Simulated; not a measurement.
According to r²SCAN+D4 (plane waves, PAW), Ni in the fcc (Cu type) structure (Fm-3m) relaxes to a = 3.468 Å. Ni has 12 nearest neighbours from 2.45 Å (cuboctahedral).

Electronic character: metallic (no gap). The magnetic state found is ferromagnetic. The net moment is 0.74 μB per atom.

The bulk modulus is 223 GPa. The relaxed-ion elastic constants in GPa are C11 = 318, C12 = 179, C44 = 151. The elastic constants imply a Debye temperature near 523 K.

Measured, for comparison: a (Å) 3.508 [static lattice; 0 K; as given in Daniel Mejia-Rodriguez, S. B. Trickey, Physical review. B. (2018), arXiv:1807.09216] against 3.468; B₀ (GPa) 192 [static lattice; 0 K; as given in Daniel Mejia-Rodriguez, S. B. Trickey, Physical review. B. (2018), arXiv:1807.09216] against 223; C11 (GPa) 261 [0 K or low temperature; 0 K; as given in Changle Li, Song Lu, Levente Vitos, Scripta Materialia (2021), arXiv:2102.01972] against 318. The calculation is for a static lattice.

The cell was relaxed with r²SCAN+D4 under the symmetry of its start. The final state is ferromagnetic, chosen from 3 collinear starts compared on coarse meshes (ties went to the first, and starts can fall back to one state), not a proven ground state. Textbook magnetic order: ferromagnetic. Other orbital occupations within this spin state were not tried. For itinerant 3d metals, meta-GGAs of the SCAN family and hybrids are commonly reported to give too large moments. The pairwise dispersion correction was not fitted to metals. As this level gives no gap, shear constants depend on the k-mesh and smearing (Fermi–Dirac, 0.1 eV here).

Potentials: the later of the program's two PAW sets.
